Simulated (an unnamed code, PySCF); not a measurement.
For cubic BN, B3LYP (VWN-RPA form) (PAW; the unnamed code) gives:

- lattice constant a: 3.617 Å
- bulk modulus B0: 386 GPa
- cohesive energy: 6.53 eV/atom

Task: What does CCSD(T) (PySCF, GTH pseudopotentials, Gaussian basis) give for the same quantities?

Result: 
- lattice constant a: 3.602 Å (falls by 0.4 %)
- bulk modulus: 392 GPa (grows by 1.6 %)
- cohesive energy: 6.88 eV/atom (goes up by 0.35 eV/atom)

For comparison: lattice constant a 3.593 Å (measured, corrected for zero-point motion; as tabulated in Goldzak et al. (2022), arXiv:2208.04865); bulk modulus 410 GPa (measured, 0 K value with the zero-point phonon effect removed, our sources range from 388 to 410; as tabulated in Mejia-Rodriguez and Trickey (2018), arXiv:1807.09216); cohesive energy 6.76 eV/atom (measured, static lattice: zero-point vibration energy added; as tabulated in Mejia-Rodriguez and Trickey (2018), arXiv:1807.09216).

Changes are worked out from the printed values.

Unless a cell is named, each level is at its own relaxed cell (B3LYP (VWN-RPA form) 5.91, CCSD(T) 5.84 Å³/atom).

The unnamed code's density-functional and Hartree–Fock values are scalar-relativistic unless marked +SOC, with PAW data made under PBE.
